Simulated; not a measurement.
According to PBEsol (plane waves, PAW), AlN in the zinc blende structure (F-43m) relaxes to a = 4.377 Å. Al has 4 nearest neighbours from 1.90 Å (tetrahedral); N has 4 nearest neighbours from 1.90 Å (tetrahedral). Its formation energy from the elements is -1.44 eV/atom, with no fitted shifts.

The Kohn–Sham gap is 3.19 eV (indirect). The valence maximum lies at Γ and the conduction minimum at X (3 equivalent valleys). HSE06 on the same cell gives 4.55 eV. Electrons at the band edge weigh 0.32, 0.32, 0.52 mₑ (principal values).

An equation-of-state fit gives a bulk modulus of 200 GPa. The relaxed-ion elastic constants in GPa are C11 = 286, C12 = 158, C44 = 179. The elastic constants imply a Debye temperature near 914 K. Perturbation theory gives ε∞ = 4.65. Born charges are Al +2.55, N -2.55 e.

Measured, for comparison: gap (eV) 5.34 [temperature not stated; as given in Daiki Deguchi, Kazunori Sato, Hiori Kino et al., Japanese Journal of Applied Physics (2016), arXiv:1512.06930] against 3.19; HSE06 4.55. The calculation is for a static lattice.

The PBEsol relaxation kept the symmetry of its start. The references are the lowest solids computed at this level, not always the standard phases (solids in place of the gases).

Potentials: the earlier of the program's two PAW sets. The files were generated under PBE; for other functionals the program regenerates the frozen cores, and for LDA and PBEsol the local potential too.
